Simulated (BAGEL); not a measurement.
# C3H5Cl (SMILES C/C=C/Cl): PBE0/cc-pVDZ (density fitting with cc-pvqz-jkfit)

Aim: the energy change on altering one bond length of C3H5Cl at PBE0/cc-pVDZ (density fitting with cc-pvqz-jkfit), from 2 runs. 

Program for the calculation: BAGEL 1.2.2.

1 further run of the same task is left out (it didn't finish).

**The experiment to reproduce.**

NIST CCCBDB quotes, for the gas: dipole moment 1.97 D.

The results are compared with them further down.

### 1 The molecule

C3H5Cl has 9 atoms, charge 0, and is taken as a singlet. SMILES: `C/C=C/Cl`. Geometry: relaxed at PBE0-D4/def2-TZVP.

Bond lengths: C1–C2 1.489 Å, C2–C3 1.323 Å, C3–Cl4 1.723 Å, C1–H5 1.094 Å, C1–H6 1.091 Å, C1–H7 1.094 Å, C2–H8 1.086 Å, C3–H9 1.083 Å. Some angles: C1–C2–C3 123.3°, C2–C3–Cl4 123.4°, C1–C2–H8 117.8°, C3–C2–H8 118.8°, C2–C1–H5 110.9°, C2–C1–H6 111.7°, C2–C1–H7 110.9°, C2–C3–H9 123.5°, Cl4–C3–H9 113.2°, H5–C1–H6 108.2°.

### 2 A single-point energy at PBE0/cc-pVDZ (density fitting with cc-pvqz-jkfit)

calc.json reads:

```json
{ "bagel" : [

{
  "title" : "molecule",
  "basis" : "cc-pvdz.json",
  "df_basis" : "cc-pvqz-jkfit",
  "angstrom" : "true",
  "geometry" : [
    { "atom" : "C", "xyz" : [       0.174030,       1.081720,      -0.481760 ] },
    { "atom" : "C", "xyz" : [       0.079560,      -0.394680,      -0.311190 ] },
    { "atom" : "C", "xyz" : [      -0.271700,      -0.974230,       0.824660 ] },
    { "atom" : "Cl", "xyz" : [      -0.380880,      -2.682470,       1.023190 ] },
    { "atom" : "H", "xyz" : [      -0.499480,       1.426620,      -1.272190 ] },
    { "atom" : "H", "xyz" : [      -0.080490,       1.611010,       0.438130 ] },
    { "atom" : "H", "xyz" : [       1.185800,       1.376040,      -0.776810 ] },
    { "atom" : "H", "xyz" : [       0.312930,      -1.019920,      -1.168380 ] },
    { "atom" : "H", "xyz" : [      -0.519780,      -0.424080,       1.724330 ] }
  ]
},

{
  "title" : "ks",
  "xc_func" : "pbe0"
},

{
  "title" : "print",
  "file" : "orbitals.molden",
  "orbitals" : "true"
}

]}
```

The basis set cc-pVDZ is read from a file made from the Basis Set Exchange's data (not shown).

Command:

```
BAGEL_NUM_THREADS=1 BAGEL calc.json > calc.out
```

The log of the run:

```text
* using 1 threads per process

  ===============================================================
  ===============================================================

  *** Geometry ***

  { "atom" : "C", "xyz" : [      0.328869,      2.044155,     -0.910394 ] },
  { "atom" : "C", "xyz" : [      0.150347,     -0.745837,     -0.588064 ] },
  { "atom" : "C", "xyz" : [     -0.513439,     -1.841028,      1.558382 ] },
  { "atom" : "Cl", "xyz" : [     -0.719759,     -5.069134,      1.933549 ] },
  { "atom" : "H", "xyz" : [     -0.943880,      2.695921,     -2.404091 ] },
  { "atom" : "H", "xyz" : [     -0.152104,      3.044368,      0.827946 ] },
  { "atom" : "H", "xyz" : [      2.240837,      2.600339,     -1.467958 ] },
  { "atom" : "H", "xyz" : [      0.591352,     -1.927369,     -2.207918 ] },
  { "atom" : "H", "xyz" : [     -0.982242,     -0.801395,      3.258511 ] },

  Number of auxiliary basis functions:      721

  Since a DF basis is specified, we compute 2- and 3-index integrals:
    o Being stored without compression. Storage requirement is 0.042 GB

  Number of basis functions:       85
  Number of electrons      :       40

    * METHOD: MOLECULE                             0.45

  *** Kohn-Sham DFT ***

    * Removing 16649 points whose weight is below 1.00e-10
    * Grid points: 117505

  === Nuclear Repulsion ===
   142.3315447069

       - DIIS with orbital gradients will be used.

  === KS iteration (pbe0 / cc-pvdz.json) ===
      0       -535.02229422          0.10396512           0.26
      1       -501.05017541          0.20387269           0.26
      2       -476.13011249          0.11757395           0.27
      3       -526.93394041          0.15449581           0.27
      4       -548.77136304          0.12733542           0.26
      5       -547.67473805          0.13760805           0.26
      6       -548.95479895          0.13752352           0.26
      7       -546.75219904          0.14763135           0.26
      8       -510.78318277          0.11941339           0.26
      9       -563.58612175          0.11304043           0.27
[... 17 lines of this table left out ...]
     27       -577.21923457          0.00000011           0.27
     28       -577.21923457          0.00000008           0.26
     29       -577.21923457          0.00000002           0.26
     30       -577.21923457          0.00000000           0.26
    * SCF iteration converged.

    * Permanent dipole moment:
           (   -0.083540,    -0.722324,     0.210579) a.u.

    * METHOD: KS                                   8.68

    * METHOD: PRINT                                0.01

  ===============================================================
```

Run time: 9.3 s. Hardware: 1 thread of Arm Neoverse V2, shared host; peak memory 0.48 GiB.

### 3 The distorted shape, same level

job.json reads:

```json
{ "bagel" : [

{
  "title" : "molecule",
  "basis" : "cc-pvdz.json",
  "df_basis" : "cc-pvqz-jkfit",
  "angstrom" : "true",
  "geometry" : [
    { "atom" : "C", "xyz" : [    0.595531,    1.777162,   -1.844744 ] },
    { "atom" : "C", "xyz" : [    0.501061,    0.300762,   -1.674174 ] },
    { "atom" : "C", "xyz" : [   -0.271700,   -0.974230,    0.824660 ] },
    { "atom" : "Cl", "xyz" : [   -0.380880,   -2.682470,    1.023190 ] },
    { "atom" : "H", "xyz" : [   -0.077979,    2.122062,   -2.635174 ] },
    { "atom" : "H", "xyz" : [    0.341011,    2.306452,   -0.924854 ] },
    { "atom" : "H", "xyz" : [    1.607301,    2.071482,   -2.139794 ] },
    { "atom" : "H", "xyz" : [    0.734431,   -0.324478,   -2.531364 ] },
    { "atom" : "H", "xyz" : [   -0.519780,   -0.424080,    1.724330 ] }
  ]
},
{
  "title" : "ks",
  "xc_func" : "pbe0"
},
{
  "title" : "print",
  "file" : "orbitals.molden",
  "orbitals" : "true"
}

]}
```

The basis set cc-pVDZ is read from a file made from the Basis Set Exchange's data (not shown).

Command:

```
BAGEL_NUM_THREADS=1 BAGEL job.json > job.out
```

The log of the run:

```text
* using 1 threads per process

  ===============================================================
  ===============================================================

  *** Geometry ***

  { "atom" : "C", "xyz" : [      1.125390,      3.358349,     -3.486061 ] },
  { "atom" : "C", "xyz" : [      0.946868,      0.568358,     -3.163730 ] },
  { "atom" : "C", "xyz" : [     -0.513439,     -1.841028,      1.558382 ] },
  { "atom" : "Cl", "xyz" : [     -0.719759,     -5.069134,      1.933549 ] },
  { "atom" : "H", "xyz" : [     -0.147359,      4.010116,     -4.979757 ] },
  { "atom" : "H", "xyz" : [      0.644417,      4.358563,     -1.747721 ] },
  { "atom" : "H", "xyz" : [      3.037359,      3.914534,     -4.043625 ] },
  { "atom" : "H", "xyz" : [      1.387873,     -0.613175,     -4.783585 ] },
  { "atom" : "H", "xyz" : [     -0.982242,     -0.801395,      3.258511 ] },

  Number of auxiliary basis functions:      721

  Since a DF basis is specified, we compute 2- and 3-index integrals:
    o Being stored without compression. Storage requirement is 0.042 GB

  Number of basis functions:       85
  Number of electrons      :       40

    * METHOD: MOLECULE                             0.46

  *** Kohn-Sham DFT ***

    * Removing 14392 points whose weight is below 1.00e-10
    * Grid points: 119762

  === Nuclear Repulsion ===
   116.2065990733

       - DIIS with orbital gradients will be used.

  === KS iteration (pbe0 / cc-pvdz.json) ===
      0       -500.24263168          0.06970852           0.30
      1       -297.26241365          0.15071612           0.30
      2       -412.06555369          0.08528303           0.30
      3       -517.63895494          0.13062971           0.32
      4       -524.46303475          0.09957920           0.31
      5       -547.07700311          0.09922084           0.29
      6       -541.07578955          0.10025227           0.30
      7       -536.94453641          0.11543901           0.30
      8       -506.58913189          0.09967069           0.29
      9       -571.62799409          0.06929479           0.29
[... 33 lines of this table left out ...]
     43       -576.85953112          0.00000005           0.30
     44       -576.85953112          0.00000003           0.30
     45       -576.85953112          0.00000003           0.31
     46       -576.85953112          0.00000001           0.31
    * SCF iteration converged.

    * Permanent dipole moment:
           (   -0.075572,    -0.618503,     0.193786) a.u.

    * METHOD: KS                                  14.76

    * METHOD: PRINT                                0.01

  ===============================================================
```

Run time: 16 s. Hardware: 1 thread of Arm Neoverse V2, shared host; peak memory 0.48 GiB.

### 4 Outcome

Level: PBE0/cc-pVDZ (density fitting with cc-pvqz-jkfit).

| quantity | value |
| --- | --- |
| first shape: total energy | -577.21923 Eh |
| first shape: dipole moment | 1.92 D |
| first shape: HOMO energy | -7.02 eV |
| first shape: LUMO energy | 0.33 eV |
| first shape: HOMO–LUMO gap | 7.35 eV |
| distorted shape: total energy | -576.85953 Eh |
| distorted shape: dipole moment | 1.66 D |
| distorted shape: HOMO energy | -4.53 eV |
| distorted shape: LUMO energy | -3.61 eV |
| distorted shape: HOMO–LUMO gap | 0.92 eV |
| energy change with the C2–C3 bond stretched from 1.323 to 2.910 Å | 9.788 eV |

One bond (distorted shape) is far stretched, which a spin-restricted single reference describes badly; a broken-symmetry solution may lie lower. With the C2–C3 bond stretched from 1.323 to 2.910 Å the energy rises by 9.79 eV (944 kJ/mol). The first shape isn't relaxed at this level, so the change isn't measured from a minimum. A restricted reference can't describe the breaking bond well at this length. The measured dipole moment is 1.97 D (NIST CCCBDB); the computed value is 0.05 D (2.3 %) too low.
